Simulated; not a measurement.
# BHO (singlet): r2SCAN, B97M-V over a scan of the distance B1–O2, 6-31G

How well do these functionals follow the top wave-function level for BHO (singlet) over a scan of the distance B1–O2?

The runs use an electronic-structure code, Gaussian basis; 6-31G, all electrons in the functionals.

The runs, in order: r2SCAN, B97M-V, at 0.970 Å; 1.097 Å; 1.198 Å; 1.321 Å; 1.485 Å; 1.677 Å; 1.876 Å; 2.257 Å; 2.574 Å; 3.311 Å; 4.025 Å.

22 further runs of the same task are left out: 8 for a known fault of the program, 8 that didn't finish, 6 set aside as unsound or not needed.

## Step 1: What is computed

The geometry derives from a PBE0/def2-TZVP stationary point (not a proven minimum). One bond is set to the value named and the two fragments are kept rigid.

3 atoms, charge 0, spin multiplicity 1.

Atoms are counted from 1 here; the program's logs count them from 0.

Bond lengths: B1–O2 1.198 Å, B1–H3 1.173 Å. Angles: O2–B1–H3 180.0°.

No dispersion term is added; B97M-V holds VV10 nonlocal correlation.

The geometry shown and the zero of energy belong to the point 1.198 Å. The yardstick, FCI, and other wave-function levels (R restricted, U unrestricted, valence and pair active spaces) come from earlier runs.

## Step 2: r2SCAN, 0.970 Å

in.yaml reads:

```yaml
crystal:
  periodic: [false, false, false]
  atoms:
    - {symbol: B, position_ang: [0.000000, 0.000000, -0.067569]}
    - {symbol: O, position_ang: [0.000000, 0.000000, -1.037569]}
    - {symbol: H, position_ang: [0.000000, 0.000000, 1.105138]}
basis:
  gaussian: {orbitals: 6-31G}
hamiltonian: {xc: {name: r2SCAN}}
```

Command:

```
dft run in.yaml --threads 1 --pin off --events-out ev --progress --plain --max-ram 2393MiB
```

Log:

```text
Functional definition: r2SCAN
  name "r2SCAN"
  cite "Furness, Kaplan, Ning, Perdew & Sun, J. Phys. Chem. Lett. 11, 8208 (2020) doi:10.1021/acs.jpclett.0c02405"
  cite "Furness, Kaplan, Ning, Perdew & Sun, J. Phys. Chem. Lett. 11, 9248 (2020) doi:10.1021/acs.jpclett.0c03077"
  parent r2scan
  parameter k0 = 0.174
  parameter k1 = 0.065
  parameter a1 = 4.9479
  exchange = r2scan_x(k0 = k0, k1 = k1, a1 = a1)
  correlation = r2scan_c
233 factors; integrals over basis functions are off by at most 1.9e-4 eV
mean field evaluation 1: about -2727.6685 eV, gradient 5.7e1 eV
mean field evaluation 2: about -2709.6996 eV, gradient 1.1e2 eV
mean field evaluation 4: about -2733.2181 eV, gradient 1.5e0 eV
mean field evaluation 8: about -2733.2196 eV, gradient 3.6e-3 eV
a density is far from that of the atoms, so the factors are made again for it
254 factors; integrals over basis functions are off by at most 4.0e-5 eV
mean field evaluation 16: about -2733.2196 eV, gradient 4.9e-6 eV
mean field -2733.21957146 eV, -100.4439666083 hartree, gradient 5.0e-6 eV, S^2 0.000000; 0 other end points of the search recorded, 0 dependent functions left out
reference -2733.21957564 eV, -100.4439667619 hartree; 7, 7 occupied and 13, 13 virtual orbitals, 254 factors
Total energy: -2733.21957564 eV, -100.4439667619 hartree
```

Run time: 0.69 s. Hardware: 1 thread of Intel Xeon Platinum 8375C at 2.90GHz, shared host.

## Step 3: r2SCAN, 1.097 Å

in.yaml reads:

```yaml
crystal:
  periodic: [false, false, false]
  atoms:
    - {symbol: B, position_ang: [0.000000, 0.000000, -0.025236]}
    - {symbol: O, position_ang: [0.000000, 0.000000, -1.122236]}
    - {symbol: H, position_ang: [0.000000, 0.000000, 1.147471]}
basis:
  gaussian: {orbitals: 6-31G}
hamiltonian: {xc: {name: r2SCAN}}
```

Launched as before.

Log, cut to the lines that bear on the results:

```text
Functional definition: r2SCAN
  name "r2SCAN"
  cite "Furness, Kaplan, Ning, Perdew & Sun, J. Phys. Chem. Lett. 11, 8208 (2020) doi:10.1021/acs.jpclett.0c02405"
  cite "Furness, Kaplan, Ning, Perdew & Sun, J. Phys. Chem. Lett. 11, 9248 (2020) doi:10.1021/acs.jpclett.0c03077"
  parent r2scan
[...]
233 factors; integrals over basis functions are off by at most 1.9e-4 eV
[...]
a density is far from that of the atoms, so the factors are made again for it
252 factors; integrals over basis functions are off by at most 4.3e-5 eV
[...]
mean field -2737.07423120 eV, -100.5856227412 hartree, gradient 4.0e-6 eV, S^2 0.000000; 0 other end points of the search recorded, 0 dependent functions left out
reference -2737.07423546 eV, -100.5856228978 hartree; 7, 7 occupied and 13, 13 virtual orbitals, 252 factors
Total energy: -2737.07423546 eV, -100.5856228978 hartree
```

It took 0.87 s on 1 thread of Intel Xeon Platinum 8375C at 2.90GHz, shared host.

## Step 4: r2SCAN, 1.198 Å

in.yaml reads:

```yaml
crystal:
  periodic: [false, false, false]
  atoms:
    - {symbol: B, position_ang: [0.000000, 0.000000, 0.008418]}
    - {symbol: O, position_ang: [0.000000, 0.000000, -1.189543]}
    - {symbol: H, position_ang: [0.000000, 0.000000, 1.181125]}
basis:
  gaussian: {orbitals: 6-31G}
hamiltonian: {xc: {name: r2SCAN}}
output: {forces: true}
```

Same command.

Log, cut to the lines that bear on the results:

```text
Functional definition: r2SCAN
  name "r2SCAN"
  cite "Furness, Kaplan, Ning, Perdew & Sun, J. Phys. Chem. Lett. 11, 8208 (2020) doi:10.1021/acs.jpclett.0c02405"
  cite "Furness, Kaplan, Ning, Perdew & Sun, J. Phys. Chem. Lett. 11, 9248 (2020) doi:10.1021/acs.jpclett.0c03077"
  parent r2scan
[...]
233 factors; integrals over basis functions are off by at most 1.9e-4 eV
[...]
mean field -2737.91525740 eV, -100.6165298839 hartree, gradient 1.1e-5 eV, S^2 0.000000; 0 other end points of the search recorded, 0 dependent functions left out
[...]
reference -2737.91526168 eV, -100.6165300412 hartree; 7, 7 occupied and 13, 13 virtual orbitals, 233 factors
Total energy: -2737.91526168 eV, -100.6165300412 hartree
Atom 0 at     0.000000     0.000000     0.008418 Å, force     0.000000     0.000000     2.475671 eV/Å
Atom 1 at     0.000000     0.000000    -1.189543 Å, force    -0.000000    -0.000000    -2.294384 eV/Å
Atom 2 at     0.000000     0.000000     1.181125 Å, force    -0.000000    -0.000000    -0.181287 eV/Å
Dipole moment:    -0.000000    -0.000000     0.538383 e Å
```

It took 0.6 s on 1 thread of Intel Xeon Platinum 8375C at 2.90GHz, shared host.

## Step 5: r2SCAN, 1.321 Å

in.yaml reads:

```yaml
crystal:
  periodic: [false, false, false]
  atoms:
    - {symbol: B, position_ang: [0.000000, 0.000000, 0.049431]}
    - {symbol: O, position_ang: [0.000000, 0.000000, -1.271569]}
    - {symbol: H, position_ang: [0.000000, 0.000000, 1.222138]}
basis:
  gaussian: {orbitals: 6-31G}
hamiltonian: {xc: {name: r2SCAN}}
output: {forces: true}
```

The command is unchanged.

Log, cut to the lines that bear on the results:

```text
Functional definition: r2SCAN
  name "r2SCAN"
  cite "Furness, Kaplan, Ning, Perdew & Sun, J. Phys. Chem. Lett. 11, 8208 (2020) doi:10.1021/acs.jpclett.0c02405"
  cite "Furness, Kaplan, Ning, Perdew & Sun, J. Phys. Chem. Lett. 11, 9248 (2020) doi:10.1021/acs.jpclett.0c03077"
  parent r2scan
[...]
233 factors; integrals over basis functions are off by at most 2.1e-4 eV
[...]
mean field -2737.62434309 eV, -100.6058389801 hartree, gradient 2.0e-5 eV, S^2 0.000000; 0 other end points of the search recorded, 0 dependent functions left out
[...]
reference -2737.62434745 eV, -100.6058391403 hartree; 7, 7 occupied and 13, 13 virtual orbitals, 233 factors
Total energy: -2737.62434745 eV, -100.6058391403 hartree
Atom 0 at     0.000000     0.000000     0.049431 Å, force     0.000000    -0.000000    -5.909366 eV/Å
Atom 1 at     0.000000     0.000000    -1.271569 Å, force    -0.000000     0.000000     5.949476 eV/Å
Atom 2 at     0.000000     0.000000     1.222138 Å, force    -0.000000     0.000000    -0.040111 eV/Å
Dipole moment:     0.000000    -0.000000     0.607200 e Å
```

Run time: 0.73 s. Hardware: 1 thread of Intel Xeon Platinum 8375C at 2.90GHz, shared host.

From 1.198 Å: +28.1 kJ/mol.

## Step 6: r2SCAN, 1.485 Å

in.yaml reads:

```yaml
crystal:
  periodic: [false, false, false]
  atoms:
    - {symbol: B, position_ang: [0.000000, 0.000000, 0.104098]}
    - {symbol: O, position_ang: [0.000000, 0.000000, -1.380902]}
    - {symbol: H, position_ang: [0.000000, 0.000000, 1.276805]}
basis:
  gaussian: {orbitals: 6-31G}
hamiltonian: {xc: {name: r2SCAN}}
output: {forces: true}
```

Same command.

Log, cut to the lines that bear on the results:

```text
Functional definition: r2SCAN
  name "r2SCAN"
  cite "Furness, Kaplan, Ning, Perdew & Sun, J. Phys. Chem. Lett. 11, 8208 (2020) doi:10.1021/acs.jpclett.0c02405"
  cite "Furness, Kaplan, Ning, Perdew & Sun, J. Phys. Chem. Lett. 11, 9248 (2020) doi:10.1021/acs.jpclett.0c03077"
  parent r2scan
[...]
233 factors; integrals over basis functions are off by at most 2.3e-4 eV
[...]
mean field -2736.23858552 eV, -100.5549133286 hartree, gradient 3.0e-5 eV, S^2 0.000000; 0 other end points of the search recorded, 0 dependent functions left out
[...]
reference -2736.23858993 eV, -100.5549134909 hartree; 7, 7 occupied and 13, 13 virtual orbitals, 233 factors
Total energy: -2736.23858993 eV, -100.5549134909 hartree
Atom 0 at     0.000000     0.000000     0.104098 Å, force     0.000000    -0.000000   -10.211088 eV/Å
Atom 1 at     0.000000     0.000000    -1.380902 Å, force    -0.000000     0.000000    10.085245 eV/Å
Atom 2 at     0.000000     0.000000     1.276805 Å, force    -0.000000     0.000000     0.125844 eV/Å
Dipole moment:     0.000000     0.000000     0.685180 e Å
```

Wall time 0.63 s (1 thread of Intel Xeon Platinum 8375C at 2.90GHz, shared host).

From 1.198 Å: +161.8 kJ/mol.

## Step 7: r2SCAN, 1.677 Å

in.yaml reads:

```yaml
crystal:
  periodic: [false, false, false]
  atoms:
    - {symbol: B, position_ang: [0.000000, 0.000000, 0.168098]}
    - {symbol: O, position_ang: [0.000000, 0.000000, -1.508902]}
    - {symbol: H, position_ang: [0.000000, 0.000000, 1.340805]}
basis:
  gaussian: {orbitals: 6-31G}
magnetization: {spin_polarized: true, initial_magnetization: 0}
hamiltonian: {xc: {name: r2SCAN}}
output: {forces: true}
```

The command is unchanged.

Log, cut to the lines that bear on the results:

```text
Functional definition: r2SCAN
  name "r2SCAN"
  cite "Furness, Kaplan, Ning, Perdew & Sun, J. Phys. Chem. Lett. 11, 8208 (2020) doi:10.1021/acs.jpclett.0c02405"
  cite "Furness, Kaplan, Ning, Perdew & Sun, J. Phys. Chem. Lett. 11, 9248 (2020) doi:10.1021/acs.jpclett.0c03077"
  parent r2scan
[...]
233 factors; integrals over basis functions are off by at most 2.5e-4 eV
[...]
mean field -2734.20167398 eV, -100.4800582102 hartree, gradient 6.0e-6 eV, S^2 0.000000; 1 other end points of the search recorded, 0 dependent functions left out
[...]
reference -2734.20167881 eV, -100.4800583878 hartree; 7, 7 occupied and 13, 13 virtual orbitals, 233 factors
Total energy: -2734.20167881 eV, -100.4800583878 hartree
Atom 0 at     0.000000     0.000000     0.168098 Å, force    -0.000000    -0.000000   -10.979228 eV/Å
Atom 1 at     0.000000     0.000000    -1.508902 Å, force     0.000000     0.000000    10.677882 eV/Å
Atom 2 at     0.000000     0.000000     1.340805 Å, force     0.000000     0.000000     0.301346 eV/Å
Dipole moment:     0.000000    -0.000000     0.761362 e Å
```

Wall time 1.1 s (1 thread of Intel Xeon Platinum 8375C at 2.90GHz, shared host).

From the report: ⟨S²⟩ of the determinant 0.000 (pure singlet: 0.00).

From 1.198 Å: +358.3 kJ/mol.

## Step 8: r2SCAN, 1.876 Å

in.yaml reads:

```yaml
crystal:
  periodic: [false, false, false]
  atoms:
    - {symbol: B, position_ang: [0.000000, 0.000000, 0.234431]}
    - {symbol: O, position_ang: [0.000000, 0.000000, -1.641569]}
    - {symbol: H, position_ang: [0.000000, 0.000000, 1.407138]}
basis:
  gaussian: {orbitals: 6-31G}
magnetization: {spin_polarized: true, initial_magnetization: 0}
hamiltonian: {xc: {name: r2SCAN}}
```

The command is unchanged.

Log, cut to the lines that bear on the results:

```text
Functional definition: r2SCAN
  name "r2SCAN"
  cite "Furness, Kaplan, Ning, Perdew & Sun, J. Phys. Chem. Lett. 11, 8208 (2020) doi:10.1021/acs.jpclett.0c02405"
  cite "Furness, Kaplan, Ning, Perdew & Sun, J. Phys. Chem. Lett. 11, 9248 (2020) doi:10.1021/acs.jpclett.0c03077"
  parent r2scan
[...]
233 factors; integrals over basis functions are off by at most 2.5e-4 eV
[...]
mean field -2732.19668846 eV, -100.4063763516 hartree, gradient 1.9e-5 eV, S^2 0.220848; 4 other end points of the search recorded, 0 dependent functions left out
reference -2732.19669347 eV, -100.4063765357 hartree; 7, 7 occupied and 13, 13 virtual orbitals, 233 factors
Total energy: -2732.19669347 eV, -100.4063765357 hartree
```

Run time: 1.9 s. Hardware: 1 thread of Intel Xeon Platinum 8375C at 2.90GHz, shared host.

From the report: ⟨S²⟩ of the determinant 0.221 (pure singlet: 0.00).

From 1.198 Å: +551.8 kJ/mol.

## Step 9: r2SCAN, 2.257 Å

in.yaml reads:

```yaml
crystal:
  periodic: [false, false, false]
  atoms:
    - {symbol: B, position_ang: [0.000000, 0.000000, 0.361431]}
    - {symbol: O, position_ang: [0.000000, 0.000000, -1.895569]}
    - {symbol: H, position_ang: [0.000000, 0.000000, 1.534138]}
basis:
  gaussian: {orbitals: 6-31G}
magnetization: {spin_polarized: true, initial_magnetization: 0}
hamiltonian: {xc: {name: r2SCAN}}
```

Launched as before.

Log, cut to the lines that bear on the results:

```text
Functional definition: r2SCAN
  name "r2SCAN"
  cite "Furness, Kaplan, Ning, Perdew & Sun, J. Phys. Chem. Lett. 11, 8208 (2020) doi:10.1021/acs.jpclett.0c02405"
  cite "Furness, Kaplan, Ning, Perdew & Sun, J. Phys. Chem. Lett. 11, 9248 (2020) doi:10.1021/acs.jpclett.0c03077"
  parent r2scan
[...]
233 factors; integrals over basis functions are off by at most 2.5e-4 eV
[...]
mean field -2729.58602287 eV, -100.3104361607 hartree, gradient 5.3e-6 eV, S^2 1.076636; 19 other end points of the search recorded, 0 dependent functions left out
reference -2729.58602858 eV, -100.3104363706 hartree; 7, 7 occupied and 13, 13 virtual orbitals, 233 factors
Total energy: -2729.58602858 eV, -100.3104363706 hartree
```

Run time: 12 s. Hardware: 1 thread of Intel Xeon Platinum 8375C at 2.90GHz, shared host.

From the report: ⟨S²⟩ of the determinant 1.077 (pure singlet: 0.00). The determinant is far from a pure spin state, so its energy mixes those of several spin states (harmless only where they are near-degenerate, as at dissociation).

From 1.198 Å: +803.6 kJ/mol.

## Step 10: r2SCAN, 2.574 Å

in.yaml reads:

```yaml
crystal:
  periodic: [false, false, false]
  atoms:
    - {symbol: B, position_ang: [0.000000, 0.000000, 0.467098]}
    - {symbol: O, position_ang: [0.000000, 0.000000, -2.106902]}
    - {symbol: H, position_ang: [0.000000, 0.000000, 1.639805]}
basis:
  gaussian: {orbitals: 6-31G}
magnetization: {spin_polarized: true, initial_magnetization: 0}
hamiltonian: {xc: {name: r2SCAN}}
```

Same command.

Log, cut to the lines that bear on the results:

```text
Functional definition: r2SCAN
  name "r2SCAN"
  cite "Furness, Kaplan, Ning, Perdew & Sun, J. Phys. Chem. Lett. 11, 8208 (2020) doi:10.1021/acs.jpclett.0c02405"
  cite "Furness, Kaplan, Ning, Perdew & Sun, J. Phys. Chem. Lett. 11, 9248 (2020) doi:10.1021/acs.jpclett.0c03077"
  parent r2scan
[...]
233 factors; integrals over basis functions are off by at most 2.5e-4 eV
[...]
mean field -2728.63358014 eV, -100.2754345357 hartree, gradient 9.1e-6 eV, S^2 1.562463; 21 other end points of the search recorded, 0 dependent functions left out
reference -2728.63358599 eV, -100.2754347510 hartree; 7, 7 occupied and 13, 13 virtual orbitals, 233 factors
Total energy: -2728.63358599 eV, -100.2754347510 hartree
```

Wall time 10 s (1 thread of Intel Xeon Platinum 8375C at 2.90GHz, shared host).

From the report: ⟨S²⟩ of the determinant 1.562 (pure singlet: 0.00). The determinant is far from a pure spin state, so its energy mixes those of several spin states (harmless only where they are near-degenerate, as at dissociation).

From 1.198 Å: +895.5 kJ/mol.

## Step 11: r2SCAN, 3.311 Å

in.yaml reads:

```yaml
crystal:
  periodic: [false, false, false]
  atoms:
    - {symbol: B, position_ang: [0.000000, 0.000000, 0.712764]}
    - {symbol: O, position_ang: [0.000000, 0.000000, -2.598236]}
    - {symbol: H, position_ang: [0.000000, 0.000000, 1.885471]}
basis:
  gaussian: {orbitals: 6-31G}
magnetization: {spin_polarized: true, initial_magnetization: 0}
hamiltonian: {xc: {name: r2SCAN}}
output: {forces: true}
```

Launched as before.

Log, cut to the lines that bear on the results:

```text
Functional definition: r2SCAN
  name "r2SCAN"
  cite "Furness, Kaplan, Ning, Perdew & Sun, J. Phys. Chem. Lett. 11, 8208 (2020) doi:10.1021/acs.jpclett.0c02405"
  cite "Furness, Kaplan, Ning, Perdew & Sun, J. Phys. Chem. Lett. 11, 9248 (2020) doi:10.1021/acs.jpclett.0c03077"
  parent r2scan
[...]
233 factors; integrals over basis functions are off by at most 2.6e-4 eV
[...]
mean field -2727.99613590 eV, -100.2520088922 hartree, gradient 2.0e-8 eV, S^2 1.872084; 17 other end points of the search recorded, 0 dependent functions left out
[...]
reference -2727.99614184 eV, -100.2520091104 hartree; 7, 7 occupied and 13, 13 virtual orbitals, 233 factors
Total energy: -2727.99614184 eV, -100.2520091104 hartree
Atom 0 at     0.000000     0.000000     0.712764 Å, force     0.000000     0.000000    -0.950500 eV/Å
Atom 1 at     0.000000     0.000000    -2.598236 Å, force    -0.000000    -0.000000     0.322497 eV/Å
Atom 2 at     0.000000     0.000000     1.885471 Å, force    -0.000000    -0.000000     0.628003 eV/Å
Dipole moment:     0.000000     0.000000     0.370247 e Å
```

It took 13 s on 1 thread of Intel Xeon Platinum 8375C at 2.90GHz, shared host.

From the report: ⟨S²⟩ of the determinant 1.872 (pure singlet: 0.00). The determinant is far from a pure spin state, so its energy mixes those of several spin states (harmless only where they are near-degenerate, as at dissociation).

From 1.198 Å: +957.0 kJ/mol.

## Step 12: r2SCAN, 4.025 Å

in.yaml reads:

```yaml
crystal:
  periodic: [false, false, false]
  atoms:
    - {symbol: B, position_ang: [0.000000, 0.000000, 0.950764]}
    - {symbol: O, position_ang: [0.000000, 0.000000, -3.074236]}
    - {symbol: H, position_ang: [0.000000, 0.000000, 2.123471]}
basis:
  gaussian: {orbitals: 6-31G}
magnetization: {spin_polarized: true, initial_magnetization: 0}
hamiltonian: {xc: {name: r2SCAN}}
output: {forces: true}
```

Launched as before.

Log, cut to the lines that bear on the results:

```text
Functional definition: r2SCAN
  name "r2SCAN"
  cite "Furness, Kaplan, Ning, Perdew & Sun, J. Phys. Chem. Lett. 11, 8208 (2020) doi:10.1021/acs.jpclett.0c02405"
  cite "Furness, Kaplan, Ning, Perdew & Sun, J. Phys. Chem. Lett. 11, 9248 (2020) doi:10.1021/acs.jpclett.0c03077"
  parent r2scan
[...]
233 factors; integrals over basis functions are off by at most 2.9e-4 eV
[...]
mean field -2727.88911305 eV, -100.2480758751 hartree, gradient 4.6e-6 eV, S^2 1.915393; 16 other end points of the search recorded, 0 dependent functions left out
[...]
reference -2727.88911945 eV, -100.2480761101 hartree; 7, 7 occupied and 13, 13 virtual orbitals, 233 factors
Total energy: -2727.88911945 eV, -100.2480761101 hartree
Atom 0 at     0.000000     0.000000     0.950764 Å, force     0.000000     0.000000    -0.728621 eV/Å
Atom 1 at     0.000000     0.000000    -3.074236 Å, force    -0.000000    -0.000000     0.074976 eV/Å
Atom 2 at     0.000000     0.000000     2.123471 Å, force     0.000000    -0.000000     0.653645 eV/Å
Dipole moment:     0.000000     0.000000     0.365632 e Å
```

Wall time 22 s (1 thread of Intel Xeon Platinum 8375C at 2.90GHz, shared host).

From the report: ⟨S²⟩ of the determinant 1.915 (pure singlet: 0.00). The determinant is far from a pure spin state, so its energy mixes those of several spin states (harmless only where they are near-degenerate, as at dissociation).

From 1.198 Å: +967.4 kJ/mol.

## Step 13: B97M-V, 0.970 Å

in.yaml reads:

```yaml
crystal:
  periodic: [false, false, false]
  atoms:
    - {symbol: B, position_ang: [0.000000, 0.000000, -0.067569]}
    - {symbol: O, position_ang: [0.000000, 0.000000, -1.037569]}
    - {symbol: H, position_ang: [0.000000, 0.000000, 1.105138]}
basis:
  gaussian: {orbitals: 6-31G}
hamiltonian: {xc: {name: B97M-V}}
```

Launched as before.

Log, cut to the lines that bear on the results:

```text
Functional definition: B97M-V
  name "B97M-V"
  cite "Mardirossian & Head-Gordon, J. Chem. Phys. 142, 074111 (2015) doi:10.1063/1.4907719"
  cite "Becke, J. Chem. Phys. 107, 8554 (1997) doi:10.1063/1.475007"
  cite "Vydrov & Van Voorhis, J. Chem. Phys. 133, 244103 (2010) doi:10.1063/1.3521275"
  # Of w^i u^j: cxij and so on, Table III.
[...]
  gx(w, u) = cx00 + cx01*u + cx02*u^2 + (cx10 + cx11*u)*w
  gss(w, u) = css00 + css02*u^2 + css10*w + (css32*w^3 + css42*w^4)*u^2
  gos(w, u) = cos00 + cos01*u + cos03*u^3 + cos10*w + cos32*w^3*u^2
[...]
      + integral(e_c_pw_mod_opposite_spin*gos(b97_w_opposite, b97_u_opposite)) + vv10(b, c)
233 factors; integrals over basis functions are off by at most 1.9e-4 eV
[...]
a density is far from that of the atoms, so the factors are made again for it
254 factors; integrals over basis functions are off by at most 4.0e-5 eV
[...]
mean field -2734.43239085 eV, -100.4885368990 hartree, gradient 4.9e-6 eV, S^2 0.000000; 0 other end points of the search recorded, 0 dependent functions left out
reference -2734.43241346 eV, -100.4885377298 hartree; 7, 7 occupied and 13, 13 virtual orbitals, 254 factors
Total energy: -2734.43241346 eV, -100.4885377298 hartree
```

It took 1.3 s on 1 thread of Intel Xeon Platinum 8375C at 2.90GHz, shared host.

## Step 14: B97M-V, 1.097 Å

in.yaml reads:

```yaml
crystal:
  periodic: [false, false, false]
  atoms:
    - {symbol: B, position_ang: [0.000000, 0.000000, -0.025236]}
    - {symbol: O, position_ang: [0.000000, 0.000000, -1.122236]}
    - {symbol: H, position_ang: [0.000000, 0.000000, 1.147471]}
basis:
  gaussian: {orbitals: 6-31G}
hamiltonian: {xc: {name: B97M-V}}
```

Same command.

Log, cut to the lines that bear on the results:

```text
Functional definition: B97M-V
  name "B97M-V"
  cite "Mardirossian & Head-Gordon, J. Chem. Phys. 142, 074111 (2015) doi:10.1063/1.4907719"
  cite "Becke, J. Chem. Phys. 107, 8554 (1997) doi:10.1063/1.475007"
  cite "Vydrov & Van Voorhis, J. Chem. Phys. 133, 244103 (2010) doi:10.1063/1.3521275"
  # Of w^i u^j: cxij and so on, Table III.
[...]
  gx(w, u) = cx00 + cx01*u + cx02*u^2 + (cx10 + cx11*u)*w
  gss(w, u) = css00 + css02*u^2 + css10*w + (css32*w^3 + css42*w^4)*u^2
  gos(w, u) = cos00 + cos01*u + cos03*u^3 + cos10*w + cos32*w^3*u^2
[...]
      + integral(e_c_pw_mod_opposite_spin*gos(b97_w_opposite, b97_u_opposite)) + vv10(b, c)
233 factors; integrals over basis functions are off by at most 1.9e-4 eV
[...]
mean field -2738.23240925 eV, -100.6281849995 hartree, gradient 8.2e-6 eV, S^2 0.000000; 0 other end points of the search recorded, 0 dependent functions left out
reference -2738.23243248 eV, -100.6281858532 hartree; 7, 7 occupied and 13, 13 virtual orbitals, 233 factors
Total energy: -2738.23243248 eV, -100.6281858532 hartree
```

Run time: 0.88 s. Hardware: 1 thread of Intel Xeon Platinum 8375C at 2.90GHz, shared host.

(Continued in part 2 of 2.)
